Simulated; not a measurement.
# AlH4 (doublet): PBE, revPBE, r2SCAN over a scan of the distance Al1–H4 along a hydrogen transfer, cc-pVDZ, part 2 of 3

Gaussian basis; cc-pVDZ, all electrons in the functionals. Earlier steps stand in the parts before.

## 14. revPBE, 1.674 Å

in.yaml reads:

```yaml
crystal:
  periodic: [false, false, false]
  atoms:
    - {symbol: Al, position_ang: [-0.088601, 0.000000, 0.000000]}
    - {symbol: H, position_ang: [-0.881524, 1.373384, 0.000000]}
    - {symbol: H, position_ang: [-0.881524, -1.373384, 0.000000]}
    - {symbol: H, position_ang: [1.585399, 0.000000, 0.000000]}
    - {symbol: H, position_ang: [2.549399, 0.000000, 0.000000]}
basis:
  gaussian: {orbitals: cc-pVDZ}
magnetization: {spin_polarized: true, initial_magnetization: 1}
hamiltonian: {xc: {name: revPBE}}
```

On the command line:

```
$ dft run in.yaml --threads 1 --pin off --events-out ev --progress --plain --max-ram 2816MiB --backend cpu
```

What it wrote (excerpt; [...] marks lines left out):

```text
Functional definition: revPBE
  name "revPBE"
  cite "Zhang & Yang, Phys. Rev. Lett. 80, 890 (1998) doi:10.1103/PhysRevLett.80.890"
  cite "Perdew, Burke & Ernzerhof, Phys. Rev. Lett. 77, 3865 (1996) doi:10.1103/PhysRevLett.77.3865"
[...]
485 factors; their error is unknown
[...]
mean field -6657.09701732 eV, -244.6438030439 hartree, gradient 1.3e-5 eV, S^2 0.753969; 4 other end points of the search recorded, 0 dependent functions left out
reference -6657.09706906 eV, -244.6438049454 hartree; 9, 8 occupied and 29, 30 virtual orbitals, 485 factors
Total energy: -6657.09706906 eV, -244.6438049454 hartree
```

Run time: 2.8 s. Hardware: 1 thread of AMD EPYC 7R13, shared host.

From the report: ⟨S²⟩ of the determinant 0.754 (pure doublet: 0.75).

From 1.586 Å: -0.176 eV.

## 15. revPBE, 1.717 Å

in.yaml reads:

```yaml
crystal:
  periodic: [false, false, false]
  atoms:
    - {symbol: Al, position_ang: [-0.089998, 0.000000, 0.000000]}
    - {symbol: H, position_ang: [-0.882922, 1.373384, 0.000000]}
    - {symbol: H, position_ang: [-0.882922, -1.373384, 0.000000]}
    - {symbol: H, position_ang: [1.627002, 0.000000, 0.000000]}
    - {symbol: H, position_ang: [2.548002, 0.000000, 0.000000]}
basis:
  gaussian: {orbitals: cc-pVDZ}
magnetization: {spin_polarized: true, initial_magnetization: 1}
hamiltonian: {xc: {name: revPBE}}
```

The command is unchanged.

What it wrote (excerpt; [...] marks lines left out):

```text
Functional definition: revPBE
  name "revPBE"
  cite "Zhang & Yang, Phys. Rev. Lett. 80, 890 (1998) doi:10.1103/PhysRevLett.80.890"
  cite "Perdew, Burke & Ernzerhof, Phys. Rev. Lett. 77, 3865 (1996) doi:10.1103/PhysRevLett.77.3865"
[...]
485 factors; their error is unknown
[...]
mean field -6657.16983918 eV, -244.6464791983 hartree, gradient 1.3e-5 eV, S^2 0.753770; 4 other end points of the search recorded, 0 dependent functions left out
reference -6657.16989053 eV, -244.6464810851 hartree; 9, 8 occupied and 29, 30 virtual orbitals, 485 factors
Total energy: -6657.16989053 eV, -244.6464810851 hartree
```

It took 3.4 s on 1 thread of AMD EPYC 7R13, shared host.

From the report: ⟨S²⟩ of the determinant 0.754 (pure doublet: 0.75).

From 1.586 Å: -0.249 eV.

## 16. revPBE, 1.761 Å

in.yaml reads:

```yaml
crystal:
  periodic: [false, false, false]
  atoms:
    - {symbol: Al, position_ang: [-0.091428, 0.000000, 0.000000]}
    - {symbol: H, position_ang: [-0.884352, 1.373384, 0.000000]}
    - {symbol: H, position_ang: [-0.884352, -1.373384, 0.000000]}
    - {symbol: H, position_ang: [1.669572, 0.000000, 0.000000]}
    - {symbol: H, position_ang: [2.546572, 0.000000, 0.000000]}
basis:
  gaussian: {orbitals: cc-pVDZ}
magnetization: {spin_polarized: true, initial_magnetization: 1}
hamiltonian: {xc: {name: revPBE}}
```

Same command.

What it wrote (excerpt; [...] marks lines left out):

```text
Functional definition: revPBE
  name "revPBE"
  cite "Zhang & Yang, Phys. Rev. Lett. 80, 890 (1998) doi:10.1103/PhysRevLett.80.890"
  cite "Perdew, Burke & Ernzerhof, Phys. Rev. Lett. 77, 3865 (1996) doi:10.1103/PhysRevLett.77.3865"
[...]
485 factors; their error is unknown
[...]
mean field -6657.23223086 eV, -244.6487720500 hartree, gradient 1.3e-5 eV, S^2 0.753443; 4 other end points of the search recorded, 0 dependent functions left out
reference -6657.23228173 eV, -244.6487739195 hartree; 9, 8 occupied and 29, 30 virtual orbitals, 485 factors
Total energy: -6657.23228173 eV, -244.6487739195 hartree
```

Wall time 3.5 s (1 thread of AMD EPYC 7R13, shared host).

From the report: ⟨S²⟩ of the determinant 0.753 (pure doublet: 0.75).

From 1.586 Å: -0.311 eV.

## 17. revPBE, 1.805 Å

in.yaml reads:

```yaml
crystal:
  periodic: [false, false, false]
  atoms:
    - {symbol: Al, position_ang: [-0.092858, 0.000000, 0.000000]}
    - {symbol: H, position_ang: [-0.885782, 1.373384, 0.000000]}
    - {symbol: H, position_ang: [-0.885782, -1.373384, 0.000000]}
    - {symbol: H, position_ang: [1.712142, 0.000000, 0.000000]}
    - {symbol: H, position_ang: [2.545142, 0.000000, 0.000000]}
basis:
  gaussian: {orbitals: cc-pVDZ}
magnetization: {spin_polarized: true, initial_magnetization: 1}
hamiltonian: {xc: {name: revPBE}}
```

Launched as before.

What it wrote (excerpt; [...] marks lines left out):

```text
Functional definition: revPBE
  name "revPBE"
  cite "Zhang & Yang, Phys. Rev. Lett. 80, 890 (1998) doi:10.1103/PhysRevLett.80.890"
  cite "Perdew, Burke & Ernzerhof, Phys. Rev. Lett. 77, 3865 (1996) doi:10.1103/PhysRevLett.77.3865"
[...]
485 factors; their error is unknown
[...]
mean field -6657.27595635 eV, -244.6503789320 hartree, gradient 1.3e-5 eV, S^2 0.753049; 4 other end points of the search recorded, 0 dependent functions left out
reference -6657.27600671 eV, -244.6503807829 hartree; 9, 8 occupied and 29, 30 virtual orbitals, 485 factors
Total energy: -6657.27600671 eV, -244.6503807829 hartree
```

Wall time 2 s (1 thread of AMD EPYC 7R13, shared host).

From the report: ⟨S²⟩ of the determinant 0.753 (pure doublet: 0.75).

From 1.586 Å: -0.355 eV.

## 18. revPBE, 1.849 Å

in.yaml reads:

```yaml
crystal:
  periodic: [false, false, false]
  atoms:
    - {symbol: Al, position_ang: [-0.094288, 0.000000, 0.000000]}
    - {symbol: H, position_ang: [-0.887212, 1.373384, 0.000000]}
    - {symbol: H, position_ang: [-0.887212, -1.373384, 0.000000]}
    - {symbol: H, position_ang: [1.754712, 0.000000, 0.000000]}
    - {symbol: H, position_ang: [2.543712, 0.000000, 0.000000]}
basis:
  gaussian: {orbitals: cc-pVDZ}
magnetization: {spin_polarized: true, initial_magnetization: 1}
hamiltonian: {xc: {name: revPBE}}
```

Launched as before.

What it wrote (excerpt; [...] marks lines left out):

```text
Functional definition: revPBE
  name "revPBE"
  cite "Zhang & Yang, Phys. Rev. Lett. 80, 890 (1998) doi:10.1103/PhysRevLett.80.890"
  cite "Perdew, Burke & Ernzerhof, Phys. Rev. Lett. 77, 3865 (1996) doi:10.1103/PhysRevLett.77.3865"
[...]
485 factors; their error is unknown
[...]
mean field -6657.29090464 eV, -244.6509282718 hartree, gradient 1.2e-5 eV, S^2 0.752647; 4 other end points of the search recorded, 0 dependent functions left out
reference -6657.29095451 eV, -244.6509301044 hartree; 9, 8 occupied and 29, 30 virtual orbitals, 485 factors
Total energy: -6657.29095451 eV, -244.6509301044 hartree
```

Run time: 1.1 s. Hardware: 1 thread of AMD EPYC 7R13, shared host.

From the report: ⟨S²⟩ of the determinant 0.753 (pure doublet: 0.75).

From 1.586 Å: -0.370 eV.

## 19. revPBE, 1.893 Å

in.yaml reads:

```yaml
crystal:
  periodic: [false, false, false]
  atoms:
    - {symbol: Al, position_ang: [-0.095718, 0.000000, 0.000000]}
    - {symbol: H, position_ang: [-0.888642, 1.373384, 0.000000]}
    - {symbol: H, position_ang: [-0.888642, -1.373384, 0.000000]}
    - {symbol: H, position_ang: [1.797282, 0.000000, 0.000000]}
    - {symbol: H, position_ang: [2.542282, 0.000000, 0.000000]}
basis:
  gaussian: {orbitals: cc-pVDZ}
magnetization: {spin_polarized: true, initial_magnetization: 1}
hamiltonian: {xc: {name: revPBE}}
```

The command is unchanged.

What it wrote (excerpt; [...] marks lines left out):

```text
Functional definition: revPBE
  name "revPBE"
  cite "Zhang & Yang, Phys. Rev. Lett. 80, 890 (1998) doi:10.1103/PhysRevLett.80.890"
  cite "Perdew, Burke & Ernzerhof, Phys. Rev. Lett. 77, 3865 (1996) doi:10.1103/PhysRevLett.77.3865"
[...]
485 factors; their error is unknown
[...]
mean field -6657.26275646 eV, -244.6498938450 hartree, gradient 1.2e-5 eV, S^2 0.752283; 4 other end points of the search recorded, 0 dependent functions left out
reference -6657.26280590 eV, -244.6498956619 hartree; 9, 8 occupied and 29, 30 virtual orbitals, 485 factors
Total energy: -6657.26280590 eV, -244.6498956619 hartree
```

Run time: 1.1 s. Hardware: 1 thread of AMD EPYC 7R13, shared host.

From the report: ⟨S²⟩ of the determinant 0.752 (pure doublet: 0.75).

From 1.586 Å: -0.342 eV.

## 20. r2SCAN, 1.475 Å

in.yaml reads:

```yaml
crystal:
  periodic: [false, false, false]
  atoms:
    - {symbol: Al, position_ang: [-0.082133, 0.000000, 0.000000]}
    - {symbol: H, position_ang: [-0.875057, 1.373384, 0.000000]}
    - {symbol: H, position_ang: [-0.875057, -1.373384, 0.000000]}
    - {symbol: H, position_ang: [1.392867, 0.000000, 0.000000]}
    - {symbol: H, position_ang: [2.555867, 0.000000, 0.000000]}
basis:
  gaussian: {orbitals: cc-pVDZ}
magnetization: {spin_polarized: true, initial_magnetization: 1}
hamiltonian: {xc: {name: r2SCAN}}
```

Same command.

What it wrote (excerpt; [...] marks lines left out):

```text
Functional definition: r2SCAN
  name "r2SCAN"
  cite "Furness, Kaplan, Ning, Perdew & Sun, J. Phys. Chem. Lett. 11, 8208 (2020) doi:10.1021/acs.jpclett.0c02405"
  cite "Furness, Kaplan, Ning, Perdew & Sun, J. Phys. Chem. Lett. 11, 9248 (2020) doi:10.1021/acs.jpclett.0c03077"
  parent r2scan
[...]
485 factors; their error is unknown
[...]
mean field -6657.17845371 eV, -244.6467957763 hartree, gradient 5.0e-5 eV, S^2 0.755445; 0 other end points of the search recorded, 0 dependent functions left out
reference -6657.17846848 eV, -244.6467963189 hartree; 9, 8 occupied and 29, 30 virtual orbitals, 485 factors
Total energy: -6657.17846848 eV, -244.6467963189 hartree
```

It took 2.4 s on 1 thread of AMD EPYC 7R13, shared host.

From the report: ⟨S²⟩ of the determinant 0.755 (pure doublet: 0.75).

## 21. r2SCAN, 1.586 Å

in.yaml reads:

```yaml
crystal:
  periodic: [false, false, false]
  atoms:
    - {symbol: Al, position_ang: [-0.085736, 0.000000, 0.000000]}
    - {symbol: H, position_ang: [-0.878659, 1.373384, 0.000000]}
    - {symbol: H, position_ang: [-0.878659, -1.373384, 0.000000]}
    - {symbol: H, position_ang: [1.500112, 0.000000, 0.000000]}
    - {symbol: H, position_ang: [2.552264, 0.000000, 0.000000]}
basis:
  gaussian: {orbitals: cc-pVDZ}
magnetization: {spin_polarized: true, initial_magnetization: 1}
hamiltonian: {xc: {name: r2SCAN}}
```

Same command.

What it wrote (excerpt; [...] marks lines left out):

```text
Functional definition: r2SCAN
  name "r2SCAN"
  cite "Furness, Kaplan, Ning, Perdew & Sun, J. Phys. Chem. Lett. 11, 8208 (2020) doi:10.1021/acs.jpclett.0c02405"
  cite "Furness, Kaplan, Ning, Perdew & Sun, J. Phys. Chem. Lett. 11, 9248 (2020) doi:10.1021/acs.jpclett.0c03077"
  parent r2scan
[...]
485 factors; their error is unknown
[...]
mean field -6657.43039510 eV, -244.6560544514 hartree, gradient 4.9e-5 eV, S^2 0.757320; 4 other end points of the search recorded, 0 dependent functions left out
reference -6657.43041002 eV, -244.6560549998 hartree; 9, 8 occupied and 29, 30 virtual orbitals, 485 factors
Total energy: -6657.43041002 eV, -244.6560549998 hartree
```

Wall time 4.3 s (1 thread of AMD EPYC 7R13, shared host).

From the report: ⟨S²⟩ of the determinant 0.757 (pure doublet: 0.75).

## 22. r2SCAN, 1.630 Å

in.yaml reads:

```yaml
crystal:
  periodic: [false, false, false]
  atoms:
    - {symbol: Al, position_ang: [-0.087171, 0.000000, 0.000000]}
    - {symbol: H, position_ang: [-0.880094, 1.373384, 0.000000]}
    - {symbol: H, position_ang: [-0.880094, -1.373384, 0.000000]}
    - {symbol: H, position_ang: [1.542829, 0.000000, 0.000000]}
    - {symbol: H, position_ang: [2.550829, 0.000000, 0.000000]}
basis:
  gaussian: {orbitals: cc-pVDZ}
magnetization: {spin_polarized: true, initial_magnetization: 1}
hamiltonian: {xc: {name: r2SCAN}}
output: {forces: true}
```

The command is unchanged.

What it wrote:

```text
Functional definition: r2SCAN
  name "r2SCAN"
  cite "Furness, Kaplan, Ning, Perdew & Sun, J. Phys. Chem. Lett. 11, 8208 (2020) doi:10.1021/acs.jpclett.0c02405"
  cite "Furness, Kaplan, Ning, Perdew & Sun, J. Phys. Chem. Lett. 11, 9248 (2020) doi:10.1021/acs.jpclett.0c03077"
  parent r2scan
  parameter k0 = 0.174
  parameter k1 = 0.065
  parameter a1 = 4.9479
  exchange = r2scan_x(k0 = k0, k1 = k1, a1 = a1)
  correlation = r2scan_c
485 factors; their error is unknown
mean field evaluation 1: about -6656.8724 eV, gradient 8.4e0 eV
mean field evaluation 2: about -6657.4331 eV, gradient 3.3e0 eV
mean field evaluation 4: about -6657.5319 eV, gradient 2.4e-1 eV
mean field evaluation 8: about -6657.5095 eV, gradient 2.1e-3 eV
mean field evaluation 16: about -6656.1349 eV, gradient 6.8e-1 eV
mean field -6657.50946984 eV, -244.6589603945 hartree, gradient 5.2e-5 eV, S^2 0.757769; 4 other end points of the search recorded, 0 dependent functions left out
the calculation of the forces begins
reference -6657.50948483 eV, -244.6589609455 hartree; 9, 8 occupied and 29, 30 virtual orbitals, 485 factors
Total energy: -6657.50948483 eV, -244.6589609455 hartree
Atom 0 at    -0.087171     0.000000     0.000000 Å, force    -1.550289    -0.000000     0.000000 eV/Å
Atom 1 at    -0.880094     1.373384     0.000000 Å, force    -0.161492     0.189289     0.000000 eV/Å
Atom 2 at    -0.880094    -1.373384     0.000000 Å, force    -0.161492    -0.189289     0.000000 eV/Å
Atom 3 at     1.542829     0.000000     0.000000 Å, force     1.711547    -0.000000     0.000000 eV/Å
Atom 4 at     2.550829     0.000000     0.000000 Å, force     0.161725     0.000000    -0.000000 eV/Å
Dipole moment:    -0.053004    -0.000000     0.000000 e Å
```

It took 3.9 s on 1 thread of AMD EPYC 7R13, shared host.

From the report: ⟨S²⟩ of the determinant 0.758 (pure doublet: 0.75).

From 1.586 Å: -0.079 eV.

## 23. r2SCAN, 1.674 Å

in.yaml reads:

```yaml
crystal:
  periodic: [false, false, false]
  atoms:
    - {symbol: Al, position_ang: [-0.088601, 0.000000, 0.000000]}
    - {symbol: H, position_ang: [-0.881524, 1.373384, 0.000000]}
    - {symbol: H, position_ang: [-0.881524, -1.373384, 0.000000]}
    - {symbol: H, position_ang: [1.585399, 0.000000, 0.000000]}
    - {symbol: H, position_ang: [2.549399, 0.000000, 0.000000]}
basis:
  gaussian: {orbitals: cc-pVDZ}
magnetization: {spin_polarized: true, initial_magnetization: 1}
hamiltonian: {xc: {name: r2SCAN}}
```

Same command.

What it wrote (excerpt; [...] marks lines left out):

```text
Functional definition: r2SCAN
  name "r2SCAN"
  cite "Furness, Kaplan, Ning, Perdew & Sun, J. Phys. Chem. Lett. 11, 8208 (2020) doi:10.1021/acs.jpclett.0c02405"
  cite "Furness, Kaplan, Ning, Perdew & Sun, J. Phys. Chem. Lett. 11, 9248 (2020) doi:10.1021/acs.jpclett.0c03077"
  parent r2scan
[...]
485 factors; their error is unknown
[...]
mean field -6657.58181349 eV, -244.6616189749 hartree, gradient 5.5e-5 eV, S^2 0.757890; 4 other end points of the search recorded, 0 dependent functions left out
reference -6657.58182855 eV, -244.6616195283 hartree; 9, 8 occupied and 29, 30 virtual orbitals, 485 factors
Total energy: -6657.58182855 eV, -244.6616195283 hartree
```

Wall time 6 s (1 thread of AMD EPYC 7R13, shared host).

From the report: ⟨S²⟩ of the determinant 0.758 (pure doublet: 0.75).

From 1.586 Å: -0.151 eV.

## 24. r2SCAN, 1.717 Å

in.yaml reads:

```yaml
crystal:
  periodic: [false, false, false]
  atoms:
    - {symbol: Al, position_ang: [-0.089998, 0.000000, 0.000000]}
    - {symbol: H, position_ang: [-0.882922, 1.373384, 0.000000]}
    - {symbol: H, position_ang: [-0.882922, -1.373384, 0.000000]}
    - {symbol: H, position_ang: [1.627002, 0.000000, 0.000000]}
    - {symbol: H, position_ang: [2.548002, 0.000000, 0.000000]}
basis:
  gaussian: {orbitals: cc-pVDZ}
magnetization: {spin_polarized: true, initial_magnetization: 1}
hamiltonian: {xc: {name: r2SCAN}}
output: {forces: true}
```

The command is unchanged.

What it wrote:

```text
Functional definition: r2SCAN
  name "r2SCAN"
  cite "Furness, Kaplan, Ning, Perdew & Sun, J. Phys. Chem. Lett. 11, 8208 (2020) doi:10.1021/acs.jpclett.0c02405"
  cite "Furness, Kaplan, Ning, Perdew & Sun, J. Phys. Chem. Lett. 11, 9248 (2020) doi:10.1021/acs.jpclett.0c03077"
  parent r2scan
  parameter k0 = 0.174
  parameter k1 = 0.065
  parameter a1 = 4.9479
  exchange = r2scan_x(k0 = k0, k1 = k1, a1 = a1)
  correlation = r2scan_c
485 factors; their error is unknown
mean field evaluation 1: about -6656.9981 eV, gradient 8.6e0 eV
mean field evaluation 2: about -6657.5607 eV, gradient 3.4e0 eV
mean field evaluation 4: about -6657.6677 eV, gradient 2.2e-1 eV
mean field evaluation 8: about -6657.6463 eV, gradient 1.4e-2 eV
mean field evaluation 16: about -6657.6463 eV, gradient 5.0e-5 eV
mean field evaluation 32: about -6657.6463 eV, gradient 5.0e-5 eV
mean field -6657.64633059 eV, -244.6639899344 hartree, gradient 5.0e-5 eV, S^2 0.757671; 4 other end points of the search recorded, 0 dependent functions left out
the calculation of the forces begins
reference -6657.64634570 eV, -244.6639904895 hartree; 9, 8 occupied and 29, 30 virtual orbitals, 485 factors
Total energy: -6657.64634570 eV, -244.6639904895 hartree
Atom 0 at    -0.089998     0.000000     0.000000 Å, force    -1.223472     0.000000    -0.000000 eV/Å
Atom 1 at    -0.882922     1.373384     0.000000 Å, force    -0.204666     0.216482     0.000000 eV/Å
Atom 2 at    -0.882922    -1.373384     0.000000 Å, force    -0.204666    -0.216482     0.000000 eV/Å
Atom 3 at     1.627002     0.000000     0.000000 Å, force     1.412776    -0.000000    -0.000000 eV/Å
Atom 4 at     2.548002     0.000000     0.000000 Å, force     0.220027     0.000000     0.000000 eV/Å
Dipole moment:     0.002235    -0.000000     0.000000 e Å
```

Run time: 9.5 s. Hardware: 1 thread of AMD EPYC 7R13, shared host.

From the report: ⟨S²⟩ of the determinant 0.758 (pure doublet: 0.75).

From 1.586 Å: -0.216 eV.

[end of part 2 of 3]
